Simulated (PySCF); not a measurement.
HCl, charge -1, doublet, at the geometry of the source list (a state made from the parent by changing its charge; the spin is typed, not shown lowest) (in this run its highest filled SCF level lies above zero, so its values depend strongly on the basis, on diffuse functions most of all); PBE0/def2-TZVP (PySCF).

Here is a job for PySCF.
```python
from pyscf import gto, scf, dft

mol = gto.Mole()
mol.atom = '''
    Cl    0.63810000    0.00000000    0.00000000
    H    -0.63810000    0.00000000    0.00000000
'''
mol.basis = 'def2-tzvp'
mol.charge = -1
mol.spin = 1
mol.verbose = 4
mol.build()

mf = dft.UKS(mol)
mf.xc = 'pbe0'
mf.kernel()
```

Question: Predict the main parts of the log of this PySCF run.

Answer: 
```
PySCF version 2.14.0

[INPUT] verbose = 4
[INPUT] num. atoms = 2
[INPUT] num. electrons = 19
[INPUT] charge = -1
[INPUT] spin (= nelec alpha-beta = 2S) = 1
[INPUT] symmetry False subgroup None
[INPUT] Mole.unit = angstrom
[INPUT] Symbol           X                Y                Z      unit          X                Y                Z       unit  Magmom
[INPUT]  1 Cl     0.638100000000   0.000000000000   0.000000000000 AA    1.205834240085   0.000000000000   0.000000000000 Bohr   0.0
[INPUT]  2 H     -0.638100000000   0.000000000000   0.000000000000 AA   -1.205834240085   0.000000000000   0.000000000000 Bohr   0.0

nuclear repulsion = 7.04906173455571
number of shells = 17
number of NR pGTOs = 71
number of NR cGTOs = 43
basis = def2-tzvp
ecp = {}

******** <class 'pyscf.dft.uks.UKS'> ********
method = UKS
initial guess = minao
damping factor = 0
level_shift factor = 0
DIIS = <class 'pyscf.scf.diis.CDIIS'>
diis_start_cycle = 1
diis_space = 8
diis_damp = 0
SCF conv_tol = 1e-09
SCF conv_tol_grad = None
SCF max_cycles = 50
direct_scf = True
direct_scf_tol = 1e-13
number electrons alpha = 10  beta = 9
XC library pyscf.dft.libxc version 7.1.2
    S. Lehtola, C. Steigemann, M. J. T. Oliveira, and M. A. L. Marques,  SoftwareX 7, 1–5 (2018)
XC functionals = pbe0
    C. Adamo and V. Barone,  J. Chem. Phys. 110, 6158 (1999)
    M. Ernzerhof and G. E. Scuseria,  J. Chem. Phys. 110, 5029 (1999)
radial grids:
    Treutler-Ahlrichs [JCP 102, 346 (1995); DOI:10.1063/1.469408] (M4) radial grids

becke partition: Becke, JCP 88, 2547 (1988); DOI:10.1063/1.454033
pruning grids: <function nwchem_prune>
grids dens level: 3
symmetrized grids: False
atomic radii adjust function: <function treutler_atomic_radii_adjust>
small_rho_cutoff = 0
Set gradient conv threshold to 3.16228e-05
tot grids = 28688
init E= -460.613185266911

cycle= 1 E= -460.536846515258  delta_E= 0.0763  |g|= 0.218  |ddm|= 2.72
cycle= 2 E= -460.55026698696  delta_E= -0.0134  |g|= 0.235  |ddm|= 1.85
cycle= 3 E= -460.575242391616  delta_E= -0.025  |g|= 0.0204  |ddm|= 0.487
cycle= 4 E= -460.575544841435  delta_E= -0.000302  |g|= 0.00465  |ddm|= 0.0577
cycle= 5 E= -460.575576564143  delta_E= -3.17e-05  |g|= 0.00288  |ddm|= 0.0464
cycle= 6 E= -460.57558305881  delta_E= -6.49e-06  |g|= 0.000611  |ddm|= 0.0114
cycle= 7 E= -460.575583617231  delta_E= -5.58e-07  |g|= 7.11e-05  |ddm|= 0.00691
cycle= 8 E= -460.575583622288  delta_E= -5.06e-09  |g|= 1.22e-05  |ddm|= 0.00035
cycle= 9 E= -460.575583622448  delta_E= -1.6e-10  |g|= 2.67e-06  |ddm|= 5e-05
Extra cycle  E= -460.575583622453  delta_E= -5.63e-12  |g|= 2.05e-06  |ddm|= 6.55e-06
converged SCF energy = -460.575583622453  <S^2> = 0.75092439  2S+1 = 2.0009242
```
